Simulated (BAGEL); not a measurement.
**C2H3ClO (acetyl chloride) at HF/3-21G (density fitting with cc-pvqz-jkfit)**

What is the vertical ionisation energy of C2H3ClO (acetyl chloride) at HF/3-21G (density fitting with cc-pvqz-jkfit)? 

The results are computed with BAGEL 1.2.2.

13 further runs of the same task are left out: 1 that didn't finish, 12 set aside as unsound or not needed.

**Measured values to compare with.**

From NIST CCCBDB, for the gas: dipole moment 2.72 D.

How close the calculation comes is told below.

### Step 1. The system as given

C2H3ClO has 7 atoms, charge 0, and is taken as a singlet. As SMILES, `CC(=O)Cl`. Geometry: relaxed at PBE0-D4/def2-TZVP.

Bond lengths: C1–C2 1.491 Å, C2–O3 1.179 Å, C2–Cl4 1.794 Å, C1–H5 1.089 Å, C1–H6 1.091 Å, C1–H7 1.091 Å. Angles: C1–C2–O3 127.8°, C1–C2–Cl4 111.8°, O3–C2–Cl4 120.4°, C2–C1–H5 109.4°, C2–C1–H6 109.4°, C2–C1–H7 109.4°, H5–C1–H6 110.6°, H5–C1–H7 110.6°, H6–C1–H7 107.3°.

### Step 2. The energy at HF/3-21G (density fitting with cc-pvqz-jkfit)

The input, input.json:

```json
{ "bagel" : [

{
  "title" : "molecule",
  "basis" : "3-21g",
  "df_basis" : "cc-pvqz-jkfit",
  "angstrom" : "true",
  "geometry" : [
    { "atom" : "C", "xyz" : [       0.144710,       0.666770,       0.108700 ] },
    { "atom" : "C", "xyz" : [       0.017280,      -0.815930,       0.021550 ] },
    { "atom" : "O", "xyz" : [       0.681540,      -1.630880,       0.555040 ] },
    { "atom" : "Cl", "xyz" : [      -1.337090,      -1.306820,      -1.047030 ] },
    { "atom" : "H", "xyz" : [       0.973300,       0.921250,       0.767410 ] },
    { "atom" : "H", "xyz" : [      -0.788440,       1.089970,       0.484050 ] },
    { "atom" : "H", "xyz" : [       0.308710,       1.075650,      -0.889730 ] }
  ]
},

{
  "title" : "hf"
},

{
  "title" : "print",
  "file" : "orbitals.molden",
  "orbitals" : "true"
}

]}
```

Started as:

```console
$ BAGEL_NUM_THREADS=1 BAGEL input.json > input.out
```

The log of the run:

```text
* using 1 threads per process

  ===============================================================
  ===============================================================

  *** Geometry ***

  { "atom" : "C", "xyz" : [      0.273462,      1.260013,      0.205413 ] },
  { "atom" : "C", "xyz" : [      0.032654,     -1.541884,      0.040724 ] },
  { "atom" : "O", "xyz" : [      1.287924,     -3.081917,      1.048874 ] },
  { "atom" : "Cl", "xyz" : [     -2.526734,     -2.469532,     -1.978600 ] },
  { "atom" : "H", "xyz" : [      1.839270,      1.740910,      1.450195 ] },
  { "atom" : "H", "xyz" : [     -1.489936,      2.059745,      0.914722 ] },
  { "atom" : "H", "xyz" : [      0.583377,      2.032684,     -1.681346 ] },

  Number of auxiliary basis functions:      619

  Since a DF basis is specified, we compute 2- and 3-index integrals:
    o Being stored without compression. Storage requirement is 0.010 GB

  Number of basis functions:       46
  Number of electrons      :       40

    * METHOD: MOLECULE                             0.30

  *** RHF ***

  === Nuclear Repulsion ===
   149.6582247003

      * DIIS with orbital gradients will be used.

  === RHF iteration (3-21g) ===
      0       -608.62515193          0.02907744           0.05
      1       -608.69789921          0.02449704           0.04
      2       -608.77783195          0.00231769           0.07
      3       -608.77994570          0.00099661           0.06
      4       -608.78042662          0.00041421           0.05
      5       -608.78056550          0.00012466           0.05
      6       -608.78057491          0.00003632           0.05
      7       -608.78057536          0.00000882           0.05
      8       -608.78057539          0.00000204           0.08
      9       -608.78057539          0.00000092           0.06
     10       -608.78057540          0.00000035           0.05
     11       -608.78057540          0.00000011           0.05
     12       -608.78057540          0.00000004           0.05
     13       -608.78057540          0.00000002           0.04
     14       -608.78057540          0.00000001           0.04
    * SCF iteration converged.

    * Permanent dipole moment:
           (   -0.144396,    -1.288892,    -0.102142) a.u.

    * METHOD: HF                                   0.88

    * METHOD: PRINT                                0.00

  ===============================================================
```

Run time: 1.4 s. Hardware: 1 thread of Arm Neoverse V2, shared host.

### Step 3. The doublet cation, same level

The input, calc.json:

```json
{ "bagel" : [

{
  "title" : "molecule",
  "basis" : "3-21g",
  "df_basis" : "cc-pvqz-jkfit",
  "angstrom" : "true",
  "geometry" : [
    { "atom" : "C", "xyz" : [       0.144710,       0.666770,       0.108700 ] },
    { "atom" : "C", "xyz" : [       0.017280,      -0.815930,       0.021550 ] },
    { "atom" : "O", "xyz" : [       0.681540,      -1.630880,       0.555040 ] },
    { "atom" : "Cl", "xyz" : [      -1.337090,      -1.306820,      -1.047030 ] },
    { "atom" : "H", "xyz" : [       0.973300,       0.921250,       0.767410 ] },
    { "atom" : "H", "xyz" : [      -0.788440,       1.089970,       0.484050 ] },
    { "atom" : "H", "xyz" : [       0.308710,       1.075650,      -0.889730 ] }
  ]
},

{
  "title" : "uhf",
  "charge" : 1,
  "nopen" : 1
},

{
  "title" : "print",
  "file" : "orbitals.molden",
  "orbitals" : "true"
}

]}
```

Started as:

```console
$ BAGEL_NUM_THREADS=1 BAGEL calc.json > calc.out
```

The log of the run:

```text
* using 1 threads per process

  ===============================================================
  ===============================================================

  *** Geometry ***

  { "atom" : "C", "xyz" : [      0.273462,      1.260013,      0.205413 ] },
  { "atom" : "C", "xyz" : [      0.032654,     -1.541884,      0.040724 ] },
  { "atom" : "O", "xyz" : [      1.287924,     -3.081917,      1.048874 ] },
  { "atom" : "Cl", "xyz" : [     -2.526734,     -2.469532,     -1.978600 ] },
  { "atom" : "H", "xyz" : [      1.839270,      1.740910,      1.450195 ] },
  { "atom" : "H", "xyz" : [     -1.489936,      2.059745,      0.914722 ] },
  { "atom" : "H", "xyz" : [      0.583377,      2.032684,     -1.681346 ] },

  Number of auxiliary basis functions:      619

  Since a DF basis is specified, we compute 2- and 3-index integrals:
    o Being stored without compression. Storage requirement is 0.010 GB

  Number of basis functions:       46
  Number of electrons      :       40

    * METHOD: MOLECULE                             0.30

  *** Open-shell HF ***

  === Nuclear Repulsion ===
   149.6582247003

      * DIIS with orbital gradients will be used.

  === UHF iteration (3-21g) ===
      0       -608.21662384          0.05461055           0.09
      1       -608.31090924          0.04989478           0.10
      2       -608.34716591          0.03942816           0.09
      3       -608.40747508          0.00483595           0.09
      4       -608.41331303          0.00318184           0.13
      5       -608.41833389          0.00125613           0.10
      6       -608.41935708          0.00040672           0.09
      7       -608.41952434          0.00020896           0.10
      8       -608.41958783          0.00014094           0.09
      9       -608.41961888          0.00009362           0.09
     10       -608.41963217          0.00004696           0.09
     11       -608.41963560          0.00002294           0.09
     12       -608.41963615          0.00000761           0.09
     13       -608.41963626          0.00000388           0.10
     14       -608.41963631          0.00000264           0.10
     15       -608.41963634          0.00000189           0.10
     16       -608.41963635          0.00000147           0.10
     17       -608.41963636          0.00000073           0.10
     18       -608.41963636          0.00000035           0.10
     19       -608.41963636          0.00000012           0.09
     20       -608.41963636          0.00000005           0.09
     21       -608.41963636          0.00000003           0.09
     22       -608.41963636          0.00000002           0.09
     23       -608.41963636          0.00000001           0.09
     24       -608.41963636          0.00000001           0.09
    * SCF iteration converged.

    * S^2 (UHF) is 0.8059

    * Permanent dipole moment:
           (   -0.511998,    -1.006963,    -0.395620) a.u.

    * METHOD: UHF                                  2.50

    * METHOD: PRINT                                0.00

  ===============================================================
```

Wall time 3.3 s (1 thread of Arm Neoverse V2, shared host).

### Step 4. Summary of results

Level: HF/3-21G (density fitting with cc-pvqz-jkfit).

```
                                          quantity          value
                     singlet C2H3ClO: total energy  -608.78058 Eh
                    singlet C2H3ClO: dipole moment         3.31 D
                      singlet C2H3ClO: HOMO energy      -12.14 eV
                      singlet C2H3ClO: LUMO energy        3.60 eV
                    singlet C2H3ClO: HOMO–LUMO gap       15.74 eV
                      doublet cation: total energy  -608.41964 Eh
                              doublet cation: ⟨S²⟩          0.806
vertical ionisation energy (to the doublet cation)       9.822 eV
```

In words: Removing an electron at fixed nuclei costs 9.82 eV (948 kJ/mol). The negative HOMO energy of the first species, 12.14 eV, lies 2.32 eV above that difference. At HF/3-21G: Experiment gives 2.72 D for the dipole moment (NIST CCCBDB), so the computed value is 0.59 D (22 %) too high.
